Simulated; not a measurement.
Q: CdF2 (fluorite, Fm-3m) is relaxed with LDA in a plane-wave PAW code. What lattice parameters of the conventional cell result?

A: a = 5.298 Å.

Q: Is it a metal or does it have a gap at this level?

A: A gap of 2.99 eV, indirect.

Measured, for comparison: gap (eV) 7.80 [indirect W–Γ; temperature not stated; as given in Giancarlo Cappellini, Jürgen Furthmüller, Emiliano Cadelano et al., Physical Review B (2013), arXiv:1302.2571] against 2.99 (no spin–orbit coupling). The calculation is for a static lattice.

Symmetry was held in the LDA relaxation. Spin–orbit coupling is left out wherever it is not named.

Potentials: the earlier of the program's two PAW sets. The files were generated under PBE; for other functionals the program regenerates the frozen cores, and for LDA and PBEsol the local potential too.
